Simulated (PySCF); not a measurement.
**F2 (fluorine) at BLYP/cc-pVTZ**

Aim: the vertical ionisation energy of F2 (fluorine) at BLYP/cc-pVTZ, from 2 runs. 

The results are computed with PySCF 2.14.0.

1 further run of the same task is left out (set aside as unsound or not needed). Runs told in other sessions of the task aren't counted.

**Measured values to compare with.**

NIST CCCBDB; in doubt, as an older value, an estimate or one at odds with other calculations quotes, for the gas: vertical ionisation energy 15.7 eV.

How close the calculation comes is told below.

### Step 1. The structure to begin with

F2 has 2 atoms, charge 0, and is taken as a singlet. SMILES: `FF`. The shape is that of a PBE0-D4/def2-TZVP optimisation.

Bond lengths: F1–F2 1.376 Å.

### Step 2. A single-point energy at BLYP/cc-pVTZ

The input, calc.py:

```python
from pyscf import gto, dft

mol = gto.M(
    atom=[
    ('F', (-0.583900, 0.212400, -0.295000)),
    ('F', (0.583900, -0.212400, 0.295000)),
],
    basis='cc-pvtz',
    verbose=4,
    spin=0,
    max_memory=1860,
)

myscf = dft.RKS(mol)
myscf.xc = 'blyp'
myscf.conv_tol = 1e-10
myscf.grids.level = 5
myscf.kernel()
if not myscf.converged:
    myscf = myscf.newton().run(myscf.mo_coeff, myscf.mo_occ)

energy = myscf.e_tot
print(f'total energy: {energy:.8f} hartree')
```

Command:

```console
OMP_NUM_THREADS=1 python calc.py
```

The program printed:

```text
<dir> SyntaxWarning: invalid escape sequence '\W'
  S = {(paw_set(r)[0], bool(re.search(r"spin_orbit\W+true|paw_fr", str((r.get("files") or {}).get("input") or "")) or re.search("(?i)spin.orbit\W+(value\W+)?(true|yes)|value\W+spin-orbit", json.dumps(r.get("inputs"), default=str)))) for r in records}

PySCF version 2.14.0

[INPUT] num. atoms = 2
[INPUT] num. electrons = 18
[INPUT] charge = 0
[INPUT] spin (= nelec alpha-beta = 2S) = 0
[INPUT] symmetry False subgroup None
[INPUT] Mole.unit = angstrom
[INPUT] Symbol           X                Y                Z      unit          X                Y                Z       unit  Magmom
[INPUT]  1 F     -0.583900000000   0.212400000000  -0.295000000000 AA   -1.103411084134   0.401377828858  -0.557469206747 Bohr   0.0
[INPUT]  2 F      0.583900000000  -0.212400000000   0.295000000000 AA    1.103411084134  -0.401377828858   0.557469206747 Bohr   0.0

nuclear repulsion = 31.1594507629376
number of shells = 18
number of NR pGTOs = 84
number of NR cGTOs = 60
basis = cc-pvtz
ecp = {}

******** <class 'pyscf.dft.rks.RKS'> ********
method = RKS
initial guess = minao
damping factor = 0
level_shift factor = 0
DIIS = <class 'pyscf.scf.diis.CDIIS'>
diis_start_cycle = 1
diis_space = 8
diis_damp = 0
SCF conv_tol = 1e-10
SCF conv_tol_grad = None
SCF max_cycles = 50
direct_scf = True
direct_scf_tol = 1e-13
XC library pyscf.dft.libxc version 7.0.0
    S. Lehtola, C. Steigemann, M. J.T. Oliveira, and M. A.L. Marques.,  SoftwareX 7, 1–5 (2018)
XC functionals = blyp
    A. D. Becke.,  Phys. Rev. A 38, 3098 (1988)
    C. Lee, W. Yang, and R. G. Parr.,  Phys. Rev. B 37, 785 (1988)
    B. Miehlich, A. Savin, H. Stoll, and H. Preuss.,  Chem. Phys. Lett. 157, 200 (1989)
radial grids:
    Treutler-Ahlrichs [JCP 102, 346 (1995); DOI:10.1063/1.469408] (M4) radial grids

becke partition: Becke, JCP 88, 2547 (1988); DOI:10.1063/1.454033
pruning grids: <function nwchem_prune>
grids dens level: 5
symmetrized grids: False
atomic radii adjust function: <function treutler_atomic_radii_adjust>
small_rho_cutoff = 0
Set gradient conv threshold to 1e-05
Initial guess from minao.
tot grids = 87760
init E= -199.719702575485
  HOMO = -0.35686957632344  LUMO = -0.162940154044112  gap/eV = 5.27709
cycle= 1 E= -199.575675184849  delta_E= 0.144  |g|= 0.278  |ddm|= 1.11
  HOMO = -0.319095662580515  LUMO = -0.170879611634341  gap/eV = 4.03316
cycle= 2 E= -199.580767285804  delta_E= -0.00509  |g|= 0.169  |ddm|= 0.147
  HOMO = -0.332742857178857  LUMO = -0.178545208599564  gap/eV = 4.19593
cycle= 3 E= -199.584258850869  delta_E= -0.00349  |g|= 0.0222  |ddm|= 0.0686
  HOMO = -0.328738354922298  LUMO = -0.173442868153098  gap/eV = 4.22581
cycle= 4 E= -199.584306179801  delta_E= -4.73e-05  |g|= 0.00943  |ddm|= 0.0119
  HOMO = -0.33014823782049  LUMO = -0.175022008404095  gap/eV = 4.22120
cycle= 5 E= -199.584317947215  delta_E= -1.18e-05  |g|= 0.000103  |ddm|= 0.00373
  HOMO = -0.330170215274269  LUMO = -0.175048752439302  gap/eV = 4.22107
cycle= 6 E= -199.584317948789  delta_E= -1.57e-09  |g|= 8.62e-06  |ddm|= 5.19e-05
  HOMO = -0.330168162776836  LUMO = -0.175046564344694  gap/eV = 4.22107
cycle= 7 E= -199.5843179488  delta_E= -1.07e-11  |g|= 1.04e-07  |ddm|= 4.48e-06
  HOMO = -0.330168207627948  LUMO = -0.175046610977008  gap/eV = 4.22107
Extra cycle  E= -199.5843179488  delta_E= 2.27e-13  |g|= 1.29e-07  |ddm|= 1.02e-07
converged SCF energy = -199.5843179488
total energy: -199.58431795 hartree
```

Wall time 2.7 s (1 thread of Arm Neoverse V1, shared host); peak memory 0.28 GiB.

### Step 3. The doublet cation, same level

The input, run.py:

```python
from pyscf import gto, dft

mol = gto.M(
    atom='''
F     -0.583900     0.212400    -0.295000
F      0.583900    -0.212400     0.295000
''',
    charge=1,
    basis='cc-pvtz',
    max_memory=1860,
    verbose=4,
    spin=1,
)

ks = dft.UKS(mol)
ks.xc = 'blyp'
ks.grids.level = 5
ks.conv_tol = 1e-10
ks.kernel()
if not ks.converged:
    ks = ks.newton().run(ks.mo_coeff, ks.mo_occ)

etot = ks.e_tot
print(f'total energy: {etot:.8f} hartree')
```

Command:

```console
OMP_NUM_THREADS=1 python run.py
```

The program printed:

```text
<dir> SyntaxWarning: invalid escape sequence '\W'
  S = {(paw_set(r)[0], bool(re.search(r"spin_orbit\W+true|paw_fr", str((r.get("files") or {}).get("input") or "")) or re.search("(?i)spin.orbit\W+(value\W+)?(true|yes)|value\W+spin-orbit", json.dumps(r.get("inputs"), default=str)))) for r in records}

PySCF version 2.14.0

[INPUT] num. atoms = 2
[INPUT] num. electrons = 17
[INPUT] charge = 1
[INPUT] spin (= nelec alpha-beta = 2S) = 1
[INPUT] symmetry False subgroup None
[INPUT] Mole.unit = angstrom
[INPUT] Symbol           X                Y                Z      unit          X                Y                Z       unit  Magmom
[INPUT]  1 F     -0.583900000000   0.212400000000  -0.295000000000 AA   -1.103411084134   0.401377828858  -0.557469206747 Bohr   0.0
[INPUT]  2 F      0.583900000000  -0.212400000000   0.295000000000 AA    1.103411084134  -0.401377828858   0.557469206747 Bohr   0.0

nuclear repulsion = 31.1594507629376
number of shells = 18
number of NR pGTOs = 84
number of NR cGTOs = 60
basis = cc-pvtz
ecp = {}

******** <class 'pyscf.dft.uks.UKS'> ********
method = UKS
initial guess = minao
damping factor = 0
level_shift factor = 0
DIIS = <class 'pyscf.scf.diis.CDIIS'>
diis_start_cycle = 1
diis_space = 8
diis_damp = 0
SCF conv_tol = 1e-10
SCF conv_tol_grad = None
SCF max_cycles = 50
direct_scf = True
direct_scf_tol = 1e-13
number electrons alpha = 9  beta = 8
XC library pyscf.dft.libxc version 7.0.0
    S. Lehtola, C. Steigemann, M. J.T. Oliveira, and M. A.L. Marques.,  SoftwareX 7, 1–5 (2018)
XC functionals = blyp
    A. D. Becke.,  Phys. Rev. A 38, 3098 (1988)
    C. Lee, W. Yang, and R. G. Parr.,  Phys. Rev. B 37, 785 (1988)
    B. Miehlich, A. Savin, H. Stoll, and H. Preuss.,  Chem. Phys. Lett. 157, 200 (1989)
radial grids:
    Treutler-Ahlrichs [JCP 102, 346 (1995); DOI:10.1063/1.469408] (M4) radial grids

becke partition: Becke, JCP 88, 2547 (1988); DOI:10.1063/1.454033
pruning grids: <function nwchem_prune>
grids dens level: 5
symmetrized grids: False
atomic radii adjust function: <function treutler_atomic_radii_adjust>
small_rho_cutoff = 0
Set gradient conv threshold to 1e-05
tot grids = 87760
init E= -199.719702575485
[... the frontier-level lines of each cycle are left out ...]



cycle= 1 E= -198.962328393277  delta_E= 0.757  |g|= 0.46  |ddm|= 0.876
cycle= 2 E= -198.979146352232  delta_E= -0.0168  |g|= 0.44  |ddm|= 0.392
cycle= 3 E= -199.029090179923  delta_E= -0.0499  |g|= 0.0133  |ddm|= 0.164
cycle= 4 E= -199.029147489548  delta_E= -5.73e-05  |g|= 0.00253  |ddm|= 0.0075
cycle= 5 E= -199.029148986217  delta_E= -1.5e-06  |g|= 0.00123  |ddm|= 0.00129
cycle= 6 E= -199.029149372468  delta_E= -3.86e-07  |g|= 3.39e-05  |ddm|= 0.000481
cycle= 7 E= -199.029149372926  delta_E= -4.58e-10  |g|= 3.08e-06  |ddm|= 2.04e-05
cycle= 8 E= -199.02914937293  delta_E= -4.55e-12  |g|= 2.66e-07  |ddm|= 2.18e-06
Extra cycle  E= -199.029149372929  delta_E= 8.53e-13  |g|= 3.92e-07  |ddm|= 1.13e-06
converged SCF energy = -199.029149372929  <S^2> = 0.75142181  2S+1 = 2.0014213
total energy: -199.02914937 hartree
```

It took 4.8 s on 1 thread of Arm Neoverse V1, shared host; peak memory 0.29 GiB.

### Step 4. Results

Level: BLYP/cc-pVTZ.

| quantity | value |
| --- | --- |
| singlet F2: total energy | -199.58432 Eh |
| singlet F2: dipole moment | 0.00 D |
| singlet F2: HOMO energy | -8.98 eV |
| singlet F2: LUMO energy | -4.76 eV |
| singlet F2: HOMO–LUMO gap | 4.22 eV |
| doublet cation: total energy | -199.02915 Eh |
| doublet cation: HOMO energy (highest over α and β) | -21.66 eV |
| doublet cation: LUMO energy (lowest over α and β) | -21.29 eV |
| doublet cation: ⟨S²⟩ | 0.751 |
| vertical ionisation energy (to the doublet cation) | 15.107 eV |

What this shows: The vertical ionisation energy comes to 15.11 eV (348 kcal/mol). −ε(HOMO) before ionisation, 8.98 eV, is 6.12 eV below this ionisation energy. The measured vertical value is 15.70 eV (NIST CCCBDB; in doubt, as an older value, an estimate or one at odds with other calculations): this level is 0.59 eV (4 %) too low.
